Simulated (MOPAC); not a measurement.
A run for MOPAC: PM6 on C2H4 (SMILES C=C).

```
PM6 1SCF PRECISE CHARGE=0 THREADS=1
C2H4

C     -0.14217367 1     0.73372972 1    -0.10529668 1
C      0.30826340 1    -0.51102443 1    -0.14968332 1
H      0.36212425 1     1.54138089 1    -0.62195466 1
H     -1.03482625 1     0.99602204 1     0.44960516 1
H     -0.19744383 1    -1.31709268 1     0.36769379 1
H      1.20052187 1    -0.77484138 1    -0.70456579 1
```

It printed:

```
*******************************************************************************
 **                                                                           **
 **                              MOPAC v23.2.5                                **
 **                                                                           **
 *******************************************************************************
 ** MOPAC's Digital Object Identifier: https://doi.org/10.5281/zenodo.6511958 **
 **                                                                           **
 ** Please cite the open-source release paper for use of this MOPAC version:  **
 ** J. E. Moussa and J. J. P. Stewart (2026)                                  **
 ** MOPAC: An open-source semiempirical molecular orbital program             **
 ** J. Open Source Softw., 11(119), 8025, https://doi.org/10.21105/joss.08025 **
 *******************************************************************************

                              PM6 CALCULATION RESULTS

 *******************************************************************************
 *  PM6        - The PM6 Hamiltonian to be used
 *
 *
 *
 *                 CHARGE ON SYSTEM = 0
 *
 *
 *
 *  PRECISE    - TIGHTER CRITERIA TO BE USED
 *  1SCF       - DO 1 SCF AND THEN STOP
 *  THREADS=1  - MULTI-THREADING NOT USED
 *  T=         - A TIME OF 172800.0 SECONDS REQUESTED
 *  DUMP=N     - RESTART FILE WRITTEN EVERY 7200.0 SECONDS REQUESTED
 *******************************************************************************
PM6 1SCF PRECISE CHARGE=0 THREADS=1
 C2H4

   ATOM   CHEMICAL          X               Y               Z
  NUMBER   SYMBOL      (ANGSTROMS)     (ANGSTROMS)     (ANGSTROMS)

     1       C         -0.14217367  *   0.73372972  *  -0.10529668  *
     2       C          0.30826340  *  -0.51102443  *  -0.14968332  *
     3       H          0.36212425  *   1.54138089  *  -0.62195466  *
     4       H         -1.03482625  *   0.99602204  *   0.44960516  *
     5       H         -0.19744383  *  -1.31709268  *   0.36769379  *
     6       H          1.20052187  *  -0.77484138  *  -0.70456579  *



          CARTESIAN COORDINATES

    NO.       ATOM           X           Y           Z

     1         C         -0.1422      0.7337     -0.1053
     2         C          0.3083     -0.5110     -0.1497
     3         H          0.3621      1.5414     -0.6220
     4         H         -1.0348      0.9960      0.4496
     5         H         -0.1974     -1.3171      0.3677
     6         H          1.2005     -0.7748     -0.7046

 General Reference for PM6:
 "Optimization of Parameters for Semiempirical Methods V: Modification of NDDO Approximations
 and Application to 70 Elements", J. J. P. Stewart, J. Mol. Mod., 13, 1173-1213 (2007)
 URL: https://link.springer.com/article/10.1007/s00894-007-0233-4

           Empirical Formula: C2 H4  =     6 atoms



      MOLECULAR POINT GROUP   :   D2h


      RHF CALCULATION, NO. OF DOUBLY OCCUPIED LEVELS = 6


 -------------------------------------------------------------------------------
 PM6 1SCF PRECISE CHARGE=0 THREADS=1
 C2H4



     1SCF WAS SPECIFIED, SO BFGS WAS NOT USED
     SCF FIELD WAS ACHIEVED


                              PM6 CALCULATION
                                                       MOPAC v23.2.5 Linux




          FINAL HEAT OF FORMATION =         16.11140 KCAL/MOL =      67.41011 KJ/MOL


          COSMO AREA              =         71.29 SQUARE ANGSTROMS
          COSMO VOLUME            =         53.03 CUBIC ANGSTROMS

          IONIZATION POTENTIAL    =         10.693967 EV
          HOMO LUMO ENERGIES (EV) =        -10.694  1.165
          NO. OF FILLED LEVELS    =          6
          MOLECULAR WEIGHT        =         28.0536         POINT GROUP:  D2h

          MOLECULAR DIMENSIONS (Angstroms)

            Atom       Atom       Distance
            H     6    H     4     3.07650
            H     5    H     3     2.95141
            C     1    H     6     0.00034


          SCF CALCULATIONS        =          1





   ATOM   CHEMICAL          X               Y               Z
  NUMBER   SYMBOL      (ANGSTROMS)     (ANGSTROMS)     (ANGSTROMS)

     1       C         -0.14217367  *   0.73372972  *  -0.10529668  *
     2       C          0.30826340  *  -0.51102443  *  -0.14968332  *
     3       H          0.36212425  *   1.54138089  *  -0.62195466  *
     4       H         -1.03482625  *   0.99602204  *   0.44960516  *
     5       H         -0.19744383  *  -1.31709268  *   0.36769379  *
     6       H          1.20052187  *  -0.77484138  *  -0.70456579  *

                             CARTESIAN COORDINATES

   1    C       -0.142173670     0.733729720    -0.105296680
   2    C        0.308263400    -0.511024430    -0.149683320
   3    H        0.362124250     1.541380890    -0.621954660
   4    H       -1.034826250     0.996022040     0.449605160
   5    H       -0.197443830    -1.317092680     0.367693790
   6    H        1.200521870    -0.774841380    -0.704565790


           Empirical Formula: C2 H4  =     6 atoms



      MOLECULAR POINT GROUP   :   D2h


                  EIGENVALUES
 -26.95751 -20.41283 -16.20468 -14.27687 -12.13137 -10.69397   1.16531   5.52907
   5.64864   6.35162   6.42029   6.53455


              NET ATOMIC CHARGES AND DIPOLE CONTRIBUTIONS

  ATOM NO.   TYPE          CHARGE      No. of ELECS.   s-Pop       p-Pop
    1          C          -0.289343        4.2893     1.11897     3.17037
    2          C          -0.289272        4.2893     1.11896     3.17031
    3          H           0.144683        0.8553     0.85532
    4          H           0.144614        0.8554     0.85539
    5          H           0.144609        0.8554     0.85539
    6          H           0.144708        0.8553     0.85529
 DIPOLE           X         Y         Z       TOTAL
 POINT-CHG.    -0.001    -0.000     0.000     0.001
 HYBRID        -0.000     0.000     0.000     0.000
 SUM           -0.001     0.000     0.000     0.001


          ATOMIC ORBITAL ELECTRON POPULATIONS

     Atom    s        px        py        pz
    1  C   1.11897   1.08035   1.04529   1.04473
    2  C   1.11896   1.08034   1.04528   1.04468
    3  H   0.85532
    4  H   0.85539
    5  H   0.85539
    6  H   0.85529

 **********************
 *                    *
 * JOB ENDED NORMALLY *
 *                    *
 **********************




 == MOPAC DONE ==
```

The run finished.

Cost: about 0.03 core-seconds (a rough figure).
